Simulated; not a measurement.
# Property card for Cu

Cu:
```
Cu
1.0
    0.00000     1.78183     1.78183
    1.78183     0.00000     1.78183
    1.78183     1.78183     0.00000
Cu
1
Cartesian
  0.00000   0.00000   0.00000
```

Space group Fm-3m (No. 225), fcc (Cu type); conventional cell a = 3.5637 Å, b = 3.5637 Å, c = 3.5637 Å, α = 90.00°, β = 90.00°, γ = 90.00°.

Method: PBEsol (plane waves, PAW). Geometry: relaxed at this level of theory. Other levels are named where they apply.

Cell and energy:

```
Item                 Result
---------------  ----------
Volume per atom    11.31 Å³
Density          9.33 g/cm³
```

Electronic structure:

```
Item                                                                         Value
------------------------------------  --------------------------------------------
Electronic character                                             metallic (no gap)
Density of states at the Fermi level  0.30 states/eV per atom (mean over ±0.08 eV)
```

Mechanics:

```
Quantity                                                                      Result
--------------------------------------------  --------------------------------------
Bulk modulus (Birch–Murnaghan fit)                                           168 GPa
Pressure derivative B′                                                           5.0
Elastic constants (relaxed ions, GPa)               C11 = 210, C12 = 147, C44 = 93.9
Mechanical stability                          stable (all eigenvalues of C positive)
Hill bulk and shear moduli                                          168 and 60.3 GPa
Young's modulus                                                              162 GPa
Poisson's ratio                                                                 0.34
Debye temperature from the elastic constants                                   379 K
```

Measured values beside these (the calculation is for a static lattice, so differences also hold thermal and zero-point effects unless the basis says static lattice):

```tsv
quantity	measured	PBEsol	basis and source
a (Å)	3.595	3.564	static lattice; 0 K; as given in Gábor I. Csonka, John P. Perdew, Adrienn Ruzsinszky et al., Physical Review B (2009), arXiv:0903.4037
B₀ (GPa)	144	168	static lattice; 0 K; 0 K value with the zero-point phonon effect removed; as given in Daniel Mejia-Rodriguez, S. B. Trickey, Physical review. B. (2018), arXiv:1807.09216
C11 (GPa)	176	210	0 K or low temperature; 0 K; extrapolated to 0 K; zero-point effects included; as given in Cristiano Malica, Andrea Dal Corso, Journal of Physics Condensed Matter (2021), arXiv:2109.00459
C12 (GPa)	125	147	0 K or low temperature; 0 K; extrapolated to 0 K; zero-point effects included; as given in Cristiano Malica, Andrea Dal Corso, Journal of Physics Condensed Matter (2021), arXiv:2109.00459
C44 (GPa)	81.8	93.9	0 K or low temperature; 0 K; extrapolated to 0 K; zero-point effects included; as given in Cristiano Malica, Andrea Dal Corso, Journal of Physics Condensed Matter (2021), arXiv:2109.00459
```

The cell was relaxed with PBEsol under the symmetry of its start. The run is not spin-polarised. As this level gives no gap, shear constants depend on the k-mesh and smearing (Fermi–Dirac, 0.1 eV here).

Potentials: the later of the program's two PAW sets.
